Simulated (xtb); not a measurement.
xtb input (GFN2-xTB):

```bash
xtb mol.xyz --gfn 2 --sp --chrg -1 --uhf 0
```
mol.xyz:
```
8

O      0.39958647     1.19705172     0.49062668
C      0.16077201     0.04986817     0.01460440
N      0.99490316    -0.87693290    -0.41154964
C     -1.32751809    -0.33678506    -0.08884436
H     -1.84871721     0.39581689    -0.71352551
H     -1.46283536    -1.33583130    -0.50633873
H     -1.78317322    -0.28964351     0.90550806
H      1.93418841    -0.48672424    -0.28437002
```

Output:

```
           -------------------------------------------------
          |                Calculation Setup                |
           -------------------------------------------------

           -------------------------------------------------
          |                 G F N 2 - x T B                 |
           -------------------------------------------------

        Reference                      10.1021/acs.jctc.8b01176
      * Hamiltonian:
        H0-scaling (s, p, d)           1.850000    2.230000    2.230000
        zeta-weighting                 0.500000
      * Dispersion:
        s8                             2.700000
        a1                             0.520000
        a2                             5.000000
        s9                             5.000000
      * Repulsion:
        kExp                           1.500000    1.000000
        rExp                           1.000000
      * Coulomb:
        alpha                          2.000000
        third order                    shell-resolved
        anisotropic                    true
        a3                             3.000000
        a5                             4.000000
        cn-shift                       1.200000
        cn-exp                         4.000000
        max-rad                        5.000000

          ...................................................
          :                      SETUP                      :
          :.................................................:
          :  # basis functions                  20          :
          :  # atomic orbitals                  20          :
          :  # shells                           12          :
          :  # electrons                        24          :
          :  max. iterations                   250          :
          :  Hamiltonian                  GFN2-xTB          :
          :  restarted?                      false          :
          :  GBSA solvation                  false          :
          :  PC potential                    false          :
          :  electronic temp.          300.0000000     K    :
          :  accuracy                    1.0000000          :
          :  -> integral cutoff          0.2500000E+02      :
          :  -> integral neglect         0.1000000E-07      :
          :  -> SCF convergence          0.1000000E-05 Eh   :
          :  -> wf. convergence          0.1000000E-03 e    :
          :  Broyden damping             0.4000000          :
          :  net charge                         -1          :
          :  unpaired electrons                  0          :
          ...................................................

 iter      E             dE          RMSdq      gap      omega  full diag
   1    -13.5854261 -0.135854E+02  0.458E+00    5.43       0.0  T
   2    -13.6264561 -0.410300E-01  0.200E+00    4.99       1.0  T
   3    -13.6268970 -0.440882E-03  0.105E+00    5.13       1.0  T
   4    -13.6269986 -0.101676E-03  0.268E-01    4.96       1.0  T
   5    -13.6273853 -0.386647E-03  0.916E-02    5.01       1.0  T
   6    -13.6273833  0.199471E-05  0.336E-02    5.03       1.1  T
   7    -13.6273890 -0.568323E-05  0.973E-03    5.02       3.6  T
   8    -13.6273891 -0.148647E-06  0.534E-03    5.02       6.6  T
   9    -13.6273893 -0.153276E-06  0.104E-03    5.02      34.0  T
  10    -13.6273893 -0.245096E-08  0.138E-04    5.02     255.4  T
  11    -13.6273893  0.915268E-10  0.143E-04    5.02     248.0  T

   *** convergence criteria satisfied after 11 iterations ***

         #    Occupation            Energy/Eh            Energy/eV
      -------------------------------------------------------------
         1        2.0000           -0.4318062             -11.7500
       ...           ...                  ...                  ...
         6        2.0000           -0.3000385              -8.1645
         7        2.0000           -0.2655745              -7.2266
         8        2.0000           -0.2469782              -6.7206
         9        2.0000           -0.2389769              -6.5029
        10        2.0000           -0.1583451              -4.3088
        11        2.0000           -0.1362250              -3.7069
        12        2.0000           -0.1336345              -3.6364 (HOMO)
        13                          0.0508264               1.3831 (LUMO)
        14                          0.3048226               8.2946
        15                          0.3483483               9.4790
        16                          0.3767162              10.2510
        17                          0.3851007              10.4791
       ...                                ...                  ...
        20                          0.8084427              21.9988
      -------------------------------------------------------------
                  HL-Gap            0.1844609 Eh            5.0194 eV
             Fermi-level           -0.0414041 Eh           -1.1267 eV

 SCC (total)                   0 d,  0 h,  0 min,  0.005 sec
 SCC setup                      ...        0 min,  0.000 sec (  3.129%)
 Dispersion                     ...        0 min,  0.000 sec (  1.229%)
 classical contributions        ...        0 min,  0.000 sec (  0.914%)
 integral evaluation            ...        0 min,  0.001 sec ( 13.098%)
 iterations                     ...        0 min,  0.003 sec ( 52.436%)
 molecular gradient             ...        0 min,  0.001 sec ( 25.283%)
 printout                       ...        0 min,  0.000 sec (  3.551%)

         :::::::::::::::::::::::::::::::::::::::::::::::::::::
         ::                     SUMMARY                     ::
         :::::::::::::::::::::::::::::::::::::::::::::::::::::
         :: total energy             -13.495516319604 Eh    ::
         :: gradient norm              0.028782780413 Eh/a0 ::
         :: HOMO-LUMO gap              5.019435754972 eV    ::
         ::.................................................::
         :: SCC energy               -13.627388754320 Eh    ::
         :: -> isotropic ES            0.198180067799 Eh    ::
         :: -> anisotropic ES          0.004425240137 Eh    ::
         :: -> anisotropic XC          0.004931161879 Eh    ::
         :: -> dispersion             -0.003829582458 Eh    ::
         :: repulsion energy           0.131872434716 Eh    ::
         :: add. restraining           0.000000000000 Eh    ::
         :: total charge              -1.000000000000 e     ::
         :::::::::::::::::::::::::::::::::::::::::::::::::::::

           -------------------------------------------------
          |                Property Printout                |
           -------------------------------------------------

    * Orbital Energies and Occupations

         #    Occupation            Energy/Eh            Energy/eV
      -------------------------------------------------------------
         1        2.0000           -0.4318062             -11.7500
         2        2.0000           -0.4082002             -11.1077
         3        2.0000           -0.3763687             -10.2415
         4        2.0000           -0.3237142              -8.8087
         5        2.0000           -0.3045334              -8.2868
         6        2.0000           -0.3000385              -8.1645
         7        2.0000           -0.2655745              -7.2266
         8        2.0000           -0.2469782              -6.7206
         9        2.0000           -0.2389769              -6.5029
        10        2.0000           -0.1583451              -4.3088
        11        2.0000           -0.1362250              -3.7069
        12        2.0000           -0.1336345              -3.6364 (HOMO)
        13                          0.0508264               1.3831 (LUMO)
Note: The following floating-point exceptions are signalling: IEEE_UNDERFLOW_FLAG IEEE_DENORMAL
normal termination of xtb
        14                          0.3048226               8.2946
        15                          0.3483483               9.4790
        16                          0.3767162              10.2510
        17                          0.3851007              10.4791
        18                          0.4049757              11.0200
        19                          0.5537958              15.0695
        20                          0.8084427              21.9988
      -------------------------------------------------------------
                  HL-Gap            0.1844609 Eh            5.0194 eV
             Fermi-level           -0.0414041 Eh           -1.1267 eV

     #   Z          covCN         q      C6AA      α(0)
     1   8 O        0.856    -0.651    27.399     7.018
     2   6 C        2.739     0.264    22.539     7.773
     3   7 N        1.776    -0.550    35.964     8.881
     4   6 C        3.752    -0.101    22.485     6.762
     5   1 H        0.924    -0.009     3.225     2.808
     6   1 H        0.924    -0.005     3.153     2.777
     7   1 H        0.924    -0.009     3.225     2.808
     8   1 H        0.860     0.061     2.206     2.327

 Mol. C6AA /au·bohr⁶  :        756.308432
 Mol. C8AA /au·bohr⁸  :      15933.600429
 Mol. α(0) /au        :         41.153979

Wiberg/Mayer (AO) data.
largest (>0.10) Wiberg bond orders for each atom

 ---------------------------------------------------------------------------
     #   Z sym  total        # sym  WBO       # sym  WBO       # sym  WBO
 ---------------------------------------------------------------------------
     1   8 O    1.772 --     2 C    1.460     3 N    0.247
     2   6 C    3.958 --     3 N    1.550     1 O    1.460     4 C    0.942
     3   7 N    2.800 --     2 C    1.550     8 H    0.970     1 O    0.247
     4   6 C    3.980 --     6 H    0.991     7 H    0.984     5 H    0.984
                             2 C    0.942
     5   1 H    1.000 --     4 C    0.984
     6   1 H    1.000 --     4 C    0.991
     7   1 H    1.000 --     4 C    0.984
     8   1 H    0.996 --     3 N    0.970
 ---------------------------------------------------------------------------

Topologies differ in total number of bonds
Writing topology from bond orders to xtbtopo.mol

molecular dipole:
                 x           y           z       tot (Debye)
 q only:       -0.891      -0.516      -0.183
   full:       -1.001      -0.340      -0.103       2.699
molecular quadrupole (traceless):
                xx          xy          yy          xz          yz          zz
 q only:        0.523       0.320      -3.218       0.276      -3.072       2.695
  q+dip:        2.572       0.806      -5.297       0.420      -4.186       2.724
   full:        2.489       0.931      -5.575       0.497      -4.524       3.086

           -------------------------------------------------
          | TOTAL ENERGY              -13.495516319604 Eh   |
          | GRADIENT NORM               0.028782780413 Eh/α |
          | HOMO-LUMO GAP               5.019435754972 eV   |
           -------------------------------------------------

------------------------------------------------------------------------
------------------------------------------------------------------------
 total:
 SCF:
```
